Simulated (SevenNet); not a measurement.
Chalcopyrite AgGaS2

Level of theory: the machine-learned potential SevenNet-l3i5 (trained on PBE and PBE+U data).

Cell (relaxed at this level):

```cif
data_Ag2Ga2S4
_chemical_formula_sum 'Ga2 Ag2 S4'
_space_group_name_H-M_alt 'P 1'
_space_group_IT_number 1
_cell_length_a 6.69627
_cell_length_b 6.69627
_cell_length_c 6.69627
_cell_angle_alpha 128.792
_cell_angle_beta 128.792
_cell_angle_gamma 75.346
loop_
_space_group_symop_operation_xyz
  'x, y, z'
loop_
_atom_site_label
_atom_site_type_symbol
_atom_site_fract_x
_atom_site_fract_y
_atom_site_fract_z
_atom_site_occupancy
Ga1 Ga 0.50000 0.50000 0.00000 1
Ga2 Ga 0.25000 0.75000 0.50000 1
Ag1 Ag 0.00000 0.00000 0.00000 1
Ag2 Ag 0.75000 0.25000 0.50000 1
S1 S 0.87500 0.83739 0.46239 1
S2 S 0.16261 0.62500 0.03761 1
S3 S 0.37500 0.41261 0.53761 1
S4 S 0.58739 0.12500 0.96239 1
```

```json
{
  "bulk_modulus": "60.2 GPa",
  "elastic constant C11": "79.7 GPa",
  "elastic constant C12": "54.6 GPa",
  "elastic constant C13": "52.1 GPa",
  "elastic constant C33": "70.5 GPa",
  "elastic constant C44": "21.1 GPa",
  "elastic constant C66": "28.2 GPa",
  "polycrystal shear modulus (Hill average)": "17.7 GPa"
}
```

Measured, for comparison: elastic constant C11 87.9 GPa, elastic constant C12 58.4 GPa, elastic constant C13 59.2 GPa, elastic constant C33 75.8 GPa, elastic constant C44 24.1 GPa, elastic constant C66 30.8 GPa (temperature not stated, no zero-point or thermal correction; as tabulated in Oses et al. (2018), arXiv:1811.08464); Voigt–Reuss–Hill shear modulus 19.3 GPa (temperature not stated, no zero-point or thermal correction, Hill average of measured single-crystal constants; as tabulated in Oses et al. (2018), arXiv:1811.08464). Computed (rounded) less measured: elastic constant C11 -9 %, elastic constant C12 -7 %, elastic constant C13 -12 %, elastic constant C33 -7 %, elastic constant C44 -12 %, elastic constant C66 -8 %, Voigt–Reuss–Hill shear modulus -8 %.

A machine-learned potential is trained on density-functional data: it inherits that level's misses and adds fitting errors of its own.

Elastic constants are with the ions relaxed.
